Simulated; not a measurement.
# AlC₂ (doublet): PBE0, B3LYP over a scan of the distance C1–Al2, cc-pVDZ, part 2 of 3

Gaussian basis; cc-pVDZ, all electrons in the functionals.

## 9. PBE0, 3.565 Å

in.yaml reads:

```yaml
crystal:
  periodic: [false, false, false]
  atoms:
    - {symbol: C, position_ang: [0.000000, 0.000000, 3.016683]}
    - {symbol: Al, position_ang: [0.000000, 0.000000, -0.548317]}
    - {symbol: C, position_ang: [0.000000, 0.000000, -2.468367]}
basis:
  gaussian: {orbitals: cc-pVDZ}
magnetization: {spin_polarized: true, initial_magnetization: 1}
hamiltonian: {xc: {name: PBE0}}
output: {forces: true, orbitals: {seedname: orbitals}}
```

Command:

```bash
$ dft run in.yaml --threads 1 --pin off --events-out ev --progress --plain --max-ram 2393MiB
```

The program printed:

```text
Functional definition: PBE0
  name "PBE0"
  cite "Adamo & Barone, J. Chem. Phys. 110, 6158 (1999) doi:10.1063/1.478522"
  cite "Perdew, Burke & Ernzerhof, Phys. Rev. Lett. 77, 3865 (1996) doi:10.1103/PhysRevLett.77.3865"
  parent pbe
  parameter a = 0.25
  parameter kappa = 0.804
  parameter beta = 0.06672455060314922
  exchange = (1 - a)*pbe_x(kappa = kappa, mu = beta*pi^2/3) + a*exact_x
  correlation = pbe_c(beta = beta)
448 factors; integrals over basis functions are off by at most 6.2e-4 eV
mean field evaluation 1: about -8603.0786 eV, gradient 6.7e1 eV
mean field evaluation 2: about -8304.4133 eV, gradient 1.4e2 eV
mean field evaluation 4: about -8624.4280 eV, gradient 3.3e1 eV
mean field evaluation 8: about -8624.4279 eV, gradient 3.3e1 eV
mean field evaluation 16: about -8651.5933 eV, gradient 1.8e0 eV
mean field evaluation 32: about -8645.4726 eV, gradient 2.8e1 eV
mean field evaluation 64: about -8652.0712 eV, gradient 1.0e-1 eV
mean field -8652.52436336 eV, -317.9744054617 hartree, gradient 6.9e-8 eV, S^2 2.755613; 3 other end points of the search recorded, 0 dependent functions left out
the calculation of the forces begins
reference -8652.52438841 eV, -317.9744063826 hartree; 13, 12 occupied and 33, 34 virtual orbitals, 448 factors
Total energy: -8652.52438841 eV, -317.9744063826 hartree
Atom 0 at     0.000000     0.000000     3.016683 Å, force     0.000000    -0.000000    -0.315711 eV/Å
Atom 1 at     0.000000     0.000000    -0.548317 Å, force    -0.000000     0.000000     1.170055 eV/Å
Atom 2 at     0.000000     0.000000    -2.468367 Å, force     0.000000    -0.000000    -0.854344 eV/Å
Dipole moment:     0.000000    -0.000000     0.033249 e Å
```

Wall time 3 s (1 thread of AMD EPYC 9R45, shared host).

From the report: ⟨S²⟩ of the determinant 2.756 (pure doublet: 0.75). The determinant is far from a pure spin state, so its energy mixes those of several spin states (harmless only where they are near-degenerate, as at dissociation).

From 1.920 Å: +43.5 kcal/mol.

Orbitals, density, ELF and potential are computed afterwards from the orbital file.

Frontier orbitals at PBE0/cc-pVDZ (alpha spin), with the share of their density that lies nearest to each atom:

```csv
orbital,energy (eV),lies on
HOMO,-6.66,Al2 59 %; C3 33 %; C1 8 %
LUMO,-2.60,C1 89 %; Al2 8 %
```

ELF in a plane through or near 3 of the atoms.

Ten even steps from '0' (0.00) to '9' (0.99):
```
0000000000000000000000000000
0000000000001342000000000000
0000000110013676100012100000
0000012221124898200145410000
0000013432225899300266520000
0000135654335899400488741000
0000257776432599511699852000
0001378888410069611699852000
0002488548317429611565641000
0002588328327719611302331000
0002588448235719611304231000
0002488438317429611553641000
0001378878411169611699852000
0000257776432599511699852000
0000135654335899400488741000
0000013432225899300267520000
0000012321124898200145410000
0000000110013676100012100000
0000000000001332000000000000
0000000000000000000000000000
```
The map spans 11.2 Å across and 5.2 Å up, centred on the molecule. Atoms in the plane (x, y in Å): C1 (3.0, 0.0), Al2 (-0.5, 0.0), C3 (-2.5, 0.0).

log10 of the density (e/Å³) in the same plane.

Ten even steps from ' ' (-4.0) to '@' (1.7):
```
            ........::::::::::::..............          
          ..::::::::::::----::::::::..::::::::....      
        ..::::------------------::::::::------::..      
      ..::------==============------------==----::..    
      ..::--====================--------======--::..    
    ..::--====++++++++++++++++====----==++++====--::    
    ..::--==++****++++++++++++++======++****++====::..  
    ..--==++**********++****++++======++******++==--..  
    ::--==++**####******%%##**++====++**####**++==--..  
    ::--==++**%%%%##**##@@@@**++====++**##%%**++==--..  
    ::--==++**%%%%##**##@@@@**++++==++**##%%**++==--..  
    ::--==++**####******%%##**++====++**####**++==--..  
    ..--==++**********++****++++======++******++==--..  
    ..::--==++****++++++++++++++======++****++====::..  
    ..::--====++++++++++++++++====----==++++====--::    
      ..::--====================--------======--::..    
      ..::----================----------====----::..    
        ..::::------------------::::::::------::..      
          ..::::::::::::----::::::::..::::::::....      
            ..........::::::::::............            
```
The map spans 11.2 Å across and 5.2 Å up, centred on the molecule. Atoms in the plane (x, y in Å): C1 (3.0, 0.0), Al2 (-0.5, 0.0), C3 (-2.5, 0.0).

On the surface of density 0.002 e/bohr³ the electrostatic potential runs from -0.52 V near C3 to 1.66 V near Al2.

The spin density lies nearest to C3 51 %; C1 40 % (beta excess); Al2 9 %.

## 10. PBE0, 4.171 Å

in.yaml reads:

```yaml
crystal:
  periodic: [false, false, false]
  atoms:
    - {symbol: C, position_ang: [0.000000, 0.000000, 3.420683]}
    - {symbol: Al, position_ang: [0.000000, 0.000000, -0.750317]}
    - {symbol: C, position_ang: [0.000000, 0.000000, -2.670367]}
basis:
  gaussian: {orbitals: cc-pVDZ}
magnetization: {spin_polarized: true, initial_magnetization: 1}
hamiltonian: {xc: {name: PBE0}}
output: {forces: true, orbitals: {seedname: orbitals}}
```

The command is unchanged.

The program printed:

```text
Functional definition: PBE0
  name "PBE0"
  cite "Adamo & Barone, J. Chem. Phys. 110, 6158 (1999) doi:10.1063/1.478522"
  cite "Perdew, Burke & Ernzerhof, Phys. Rev. Lett. 77, 3865 (1996) doi:10.1103/PhysRevLett.77.3865"
  parent pbe
  parameter a = 0.25
  parameter kappa = 0.804
  parameter beta = 0.06672455060314922
  exchange = (1 - a)*pbe_x(kappa = kappa, mu = beta*pi^2/3) + a*exact_x
  correlation = pbe_c(beta = beta)
448 factors; integrals over basis functions are off by at most 6.2e-4 eV
mean field evaluation 1: about -8597.5537 eV, gradient 6.7e1 eV
mean field evaluation 2: about -8273.1938 eV, gradient 1.3e2 eV
mean field evaluation 4: about -8619.5913 eV, gradient 3.0e1 eV
mean field evaluation 8: about -8619.5913 eV, gradient 3.0e1 eV
mean field evaluation 16: about -8651.3445 eV, gradient 3.9e0 eV
mean field evaluation 32: about -8652.2798 eV, gradient 1.9e0 eV
mean field evaluation 64: about -8652.4094 eV, gradient 1.0e-4 eV
mean field evaluation 96: about -8652.4083 eV, gradient 2.3e-2 eV
mean field -8652.40936552 eV, -317.9701793693 hartree, gradient 1.0e-6 eV, S^2 2.756345; 4 other end points of the search recorded, 0 dependent functions left out
the calculation of the forces begins
reference -8652.40939167 eV, -317.9701803303 hartree; 13, 12 occupied and 33, 34 virtual orbitals, 448 factors
Total energy: -8652.40939167 eV, -317.9701803303 hartree
Atom 0 at     0.000000     0.000000     3.420683 Å, force    -0.000000    -0.000000    -0.101630 eV/Å
Atom 1 at     0.000000     0.000000    -0.750317 Å, force     0.000000    -0.000000     1.018477 eV/Å
Atom 2 at     0.000000     0.000000    -2.670367 Å, force    -0.000000     0.000000    -0.916847 eV/Å
Dipole moment:    -0.000000     0.000000     0.188069 e Å
```

It took 4.2 s on 1 thread of AMD EPYC 9R45, shared host.

From the report: ⟨S²⟩ of the determinant 2.756 (pure doublet: 0.75). The determinant is far from a pure spin state, so its energy mixes those of several spin states (harmless only where they are near-degenerate, as at dissociation).

From 1.920 Å: +46.1 kcal/mol.

## 11. PBE0, 5.224 Å

in.yaml reads:

```yaml
crystal:
  periodic: [false, false, false]
  atoms:
    - {symbol: C, position_ang: [0.000000, 0.000000, 4.122683]}
    - {symbol: Al, position_ang: [0.000000, 0.000000, -1.101317]}
    - {symbol: C, position_ang: [0.000000, 0.000000, -3.021367]}
basis:
  gaussian: {orbitals: cc-pVDZ}
magnetization: {spin_polarized: true, initial_magnetization: 1}
hamiltonian: {xc: {name: PBE0}}
output: {orbitals: {seedname: orbitals}}
```

The command is unchanged.

The program printed, shortened:

```text
Functional definition: PBE0
  name "PBE0"
  cite "Adamo & Barone, J. Chem. Phys. 110, 6158 (1999) doi:10.1063/1.478522"
  cite "Perdew, Burke & Ernzerhof, Phys. Rev. Lett. 77, 3865 (1996) doi:10.1103/PhysRevLett.77.3865"
  parent pbe
[...]
448 factors; integrals over basis functions are off by at most 6.2e-4 eV
[...]
mean field -8652.36367310 eV, -317.9685002036 hartree, gradient 4.2e-6 eV, S^2 2.755271; 3 other end points of the search recorded, 0 dependent functions left out
reference -8652.36370061 eV, -317.9685012146 hartree; 13, 12 occupied and 33, 34 virtual orbitals, 448 factors
Total energy: -8652.36370061 eV, -317.9685012146 hartree
```

Run time: 6.5 s. Hardware: 1 thread of AMD EPYC 9R45, shared host.

From the report: ⟨S²⟩ of the determinant 2.755 (pure doublet: 0.75). The determinant is far from a pure spin state, so its energy mixes those of several spin states (harmless only where they are near-degenerate, as at dissociation).

From 1.920 Å: +47.2 kcal/mol.

The fields below are evaluated on a grid from the run's orbitals.

Frontier orbitals at PBE0/cc-pVDZ (alpha spin), with the share of their density that lies nearest to each atom:

```
orbital  energy (eV)            lies on
 HOMO-1        -7.27  C3 86 %; Al2 14 %
   HOMO        -6.33  Al2 64 %; C3 36 %
   LUMO        -2.90           C1 100 %
```

ELF in a plane through or near 3 of the atoms.

Ten even steps from '0' (0.00) to '9' (1.00):
```
0000000000001000000000000000
0000000000013420000000000000
0000000100036761000000000000
0000002221148994000000000000
0000013432258996100000000000
0000035654358998200021112000
0000157776424999300254244200
0000368887300899400576477400
0000378568175599401797288610
0000478348177499501796489710
0000478448167499501796489710
0000378468175599401797188610
0000368887311899400576477400
0000157776425999300254244200
0000035654358998200021112000
0000013432258996100000000000
0000002221148994000000000000
0000000100036761000000000000
0000000000013320000000000000
0000000000000000000000000000
```
The map spans 13.4 Å across and 5.2 Å up, centred on the molecule. Atoms in the plane (x, y in Å): C1 (4.1, 0.0), Al2 (-1.1, 0.0), C3 (-3.0, 0.0).

On the surface of density 0.002 e/bohr³ the electrostatic potential runs from -0.79 V near C3 to 1.43 V near C1.

The spin density lies nearest to C3 50 %; C1 40 % (beta excess); Al2 10 %.

## 12. PBE0, 6.449 Å

in.yaml reads:

```yaml
crystal:
  periodic: [false, false, false]
  atoms:
    - {symbol: C, position_ang: [0.000000, 0.000000, 4.939350]}
    - {symbol: Al, position_ang: [0.000000, 0.000000, -1.509650]}
    - {symbol: C, position_ang: [0.000000, 0.000000, -3.429700]}
basis:
  gaussian: {orbitals: cc-pVDZ}
magnetization: {spin_polarized: true, initial_magnetization: 1}
hamiltonian: {xc: {name: PBE0}}
output: {orbitals: {seedname: orbitals}}
```

Same command.

The program printed, shortened:

```text
Functional definition: PBE0
  name "PBE0"
  cite "Adamo & Barone, J. Chem. Phys. 110, 6158 (1999) doi:10.1063/1.478522"
  cite "Perdew, Burke & Ernzerhof, Phys. Rev. Lett. 77, 3865 (1996) doi:10.1103/PhysRevLett.77.3865"
  parent pbe
[...]
448 factors; integrals over basis functions are off by at most 6.2e-4 eV
[...]
mean field -8652.35654709 eV, -317.9682383276 hartree, gradient 3.9e-6 eV, S^2 2.756288; 5 other end points of the search recorded, 0 dependent functions left out
reference -8652.35657550 eV, -317.9682393716 hartree; 13, 12 occupied and 33, 34 virtual orbitals, 448 factors
Total energy: -8652.35657550 eV, -317.9682393716 hartree
```

Wall time 9 s (1 thread of AMD EPYC 9R45, shared host).

From the report: ⟨S²⟩ of the determinant 2.756 (pure doublet: 0.75). The determinant is far from a pure spin state, so its energy mixes those of several spin states (harmless only where they are near-degenerate, as at dissociation).

From 1.920 Å: +47.3 kcal/mol.

## 13. B3LYP, 1.554 Å

in.yaml reads:

```yaml
crystal:
  periodic: [false, false, false]
  atoms:
    - {symbol: C, position_ang: [0.000000, 0.000000, -1.676017]}
    - {symbol: Al, position_ang: [0.000000, 0.000000, -0.122017]}
    - {symbol: C, position_ang: [0.000000, 0.000000, 1.798033]}
basis:
  gaussian: {orbitals: cc-pVDZ}
magnetization: {spin_polarized: true, initial_magnetization: 1}
hamiltonian: {xc: {name: B3LYP}}
```

The command is unchanged.

The program printed, shortened:

```text
Functional definition: B3LYP
  name "B3LYP"
  cite "Stephens, Devlin, Chabalowski & Frisch, J. Phys. Chem. 98, 11623 (1994) doi:10.1021/j100096a001"
  cite "Becke, Phys. Rev. A 38, 3098 (1988) doi:10.1103/PhysRevA.38.3098"
  cite "Lee, Yang & Parr, Phys. Rev. B 37, 785 (1988) doi:10.1103/PhysRevB.37.785"
  cite "Vosko, Wilk & Nusair, Can. J. Phys. 58, 1200 (1980) doi:10.1139/p80-159"
[...]
448 factors; integrals over basis functions are off by at most 8.0e-4 eV
[...]
mean field -8658.85640134 eV, -318.2071035657 hartree, gradient 2.3e-5 eV, S^2 2.356353; 12 other end points of the search recorded, 0 dependent functions left out
reference -8658.85659110 eV, -318.2071105392 hartree; 13, 12 occupied and 33, 34 virtual orbitals, 448 factors
Total energy: -8658.85659110 eV, -318.2071105392 hartree
```

It took 4.8 s on 1 thread of AMD EPYC 9R45, shared host.

From the report: ⟨S²⟩ of the determinant 2.356 (pure doublet: 0.75). The determinant is far from a pure spin state, so its energy mixes those of several spin states (harmless only where they are near-degenerate, as at dissociation).

## 14. B3LYP, 1.701 Å

in.yaml reads:

```yaml
crystal:
  periodic: [false, false, false]
  atoms:
    - {symbol: C, position_ang: [0.000000, 0.000000, 1.774017]}
    - {symbol: Al, position_ang: [0.000000, 0.000000, 0.073017]}
    - {symbol: C, position_ang: [0.000000, 0.000000, -1.847033]}
basis:
  gaussian: {orbitals: cc-pVDZ}
magnetization: {spin_polarized: true, initial_magnetization: 1}
hamiltonian: {xc: {name: B3LYP}}
```

The command is unchanged.

The program printed, shortened:

```text
Functional definition: B3LYP
  name "B3LYP"
  cite "Stephens, Devlin, Chabalowski & Frisch, J. Phys. Chem. 98, 11623 (1994) doi:10.1021/j100096a001"
  cite "Becke, Phys. Rev. A 38, 3098 (1988) doi:10.1103/PhysRevA.38.3098"
  cite "Lee, Yang & Parr, Phys. Rev. B 37, 785 (1988) doi:10.1103/PhysRevB.37.785"
  cite "Vosko, Wilk & Nusair, Can. J. Phys. 58, 1200 (1980) doi:10.1139/p80-159"
[...]
448 factors; integrals over basis functions are off by at most 7.0e-4 eV
[...]
mean field -8660.13295621 eV, -318.2540160917 hartree, gradient 1.1e-5 eV, S^2 2.499208; 18 other end points of the search recorded, 0 dependent functions left out
reference -8660.13314535 eV, -318.2540230426 hartree; 13, 12 occupied and 33, 34 virtual orbitals, 448 factors
Total energy: -8660.13314535 eV, -318.2540230426 hartree
```

Wall time 6.5 s (1 thread of AMD EPYC 9R45, shared host).

From the report: ⟨S²⟩ of the determinant 2.499 (pure doublet: 0.75). The determinant is far from a pure spin state, so its energy mixes those of several spin states (harmless only where they are near-degenerate, as at dissociation).

[end of part 2 of 3]
